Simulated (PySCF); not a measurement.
**The bond of O₂, level by level**

What are the lowest state that PBE0 finds, the bond length, vibrational wavenumber and bond energy of O₂, and how much do these hang on the method?

Method: O def2-SVP, no relativity; program: PySCF 2.14.0.

## (1) The job

Settings of the job:

```
atoms                         : O, O
charge                        : 0
basis                         : O def2-SVP
Hamiltonian                   : no relativity
basis functions               : 28
electrons treated             : 16
masses in u                   : 15.9949, 15.9949
levels                        : PBE0, PBE, r²SCAN, LDA, B3LYP, BP86, HF, MP2, SCS-MP2, CCSD, CCSD(T)
grid                          : 80 radial by 434 angular points
occupations                   : held fixed by the projection of orbital angular momentum
dissociation limit            : O + O, each in its ground configuration
starting distance in angstrom : 1.200
values of 2S to try           : 0, 2, 4
```

Launch:

```console
$ OMP_NUM_THREADS=1 python dia.py task.json out
```

Further steps of the session: The PBE0 curve of the state that the search chose; Other states along the same grid; PBE (GGA); r²SCAN (meta-GGA); LDA; B3LYP (global hybrid GGA); BP86; UHF; Adding correlation.

Q: Predict the outcome of this session. Wanted: for each run, Re; ωe; De.

**Answer**, as computed:

Lowest PBE0 solution found, without spin–orbit coupling: ³Σg⁻ (triplet), unpaired electrons π ↑↑. State 2 has its PBE0 minimum 0.46 eV higher, as a spin-mixed determinant (⟨S²⟩ = 1.00), so this is no gap between pure states. The other levels ran on the lowest alone.

```csv
level,Re (Å),ωe (cm⁻¹),De (eV)
UHF,1.153,2048,1.53
UHF-MP2,1.220,1491,5.21
UHF-SCS-MP2,1.207,1603,4.70
UHF-CCSD,1.198,1713,4.49
UHF-CCSD(T),1.206,1642,4.71
LDA,1.200,1681,7.80
PBE,1.214,1610,6.43
BP86,1.217,1593,6.34
r²SCAN,1.202,1677,5.72
B3LYP,1.200,1697,5.53
PBE0,1.188,1774,5.51
measured,1.20752,1580.193,n/a
```

De is counted to O + O in their ground configurations.

Measured values: Huber and Herzberg, Constants of Diatomic Molecules, 1979.

Differences from the measured constants:

```csv
level,Re (mÅ),ωe (%)
UHF,-54,+29.6
UHF-MP2,+13,-5.7
UHF-SCS-MP2,-1,+1.4
UHF-CCSD,-9,+8.4
UHF-CCSD(T),-1,+3.9
LDA,-8,+6.4
PBE,+6,+1.9
BP86,+9,+0.8
r²SCAN,-5,+6.1
B3LYP,-8,+7.4
PBE0,-19,+12.3
```

In words: Judged by the measured constants: best bond length UHF-SCS-MP2 and UHF-CCSD(T) (-1 mÅ), worst UHF (-54 mÅ); best wavenumber BP86 (+0.8 %), worst UHF (+29.6 %). Hartree–Fock falls on the short and stiff side, its usual fault. In a basis this small the correlated methods are far from their limit, so the ranking is that of method and basis together. Among the levels with a De in the table, it runs from 1.53 eV (UHF) to 7.80 eV (LDA).

Correlated steps freeze 2 core orbitals. At UHF the stretched side of the curve climbs above De, by a hump or because the determinant held fixed goes to a higher limit.

**Sources of the measured values.**

Huber and Herzberg, Constants of Diatomic Molecules, 1979 reports, for the gas: bond length Re 1.20752 Å; harmonic wavenumber ωe 1580.19 cm⁻¹.
